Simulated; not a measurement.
CuAu (L1₀ or tetragonal B2, P4/mmm), plane-wave PAW PBEsol, all energies at zero smearing, with the estimated change up to a 700 eV cutoff added, with one set of potentials and settings (totals compare only within such a set). Cell of 2 atoms (1 Cu, 1 Au): -19597.741 eV.

```tsv
element	reference phase	E (eV/atom)
Cu	Fm-3m, 1 atoms in the cell	-6588.7834
Au	Fm-3m, 1 atoms in the cell	-13008.8416
```

Formation energy per atom, worked out: (-19597.741 − 1×(-6588.7834) − 1×(-13008.8416))/2 = -0.058 eV/atom (-6 kJ per mol of atoms), at 0 K, without zero-point energy or fitted corrections.

Measured, for comparison: ΔH_f (eV/atom) -0.09 [room temperature; 320 K; as given in Niraj K. Nepal, Santosh Adhikari, Jefferson E. Bates et al., Physical review. B. (2019), arXiv:1905.09348] against -0.06. The calculation is for a static lattice.

The PBEsol relaxation kept the symmetry of its start; of distortions, only those at the zone centre were tested. The run is not spin-polarised. The references are the lowest solids computed at this level, not always the standard phases. Spin–orbit coupling is left out wherever it is not named.

Potentials: the earlier of the program's two PAW sets. The files were generated under PBE; for other functionals the program regenerates the frozen cores, and for LDA and PBEsol the local potential too.
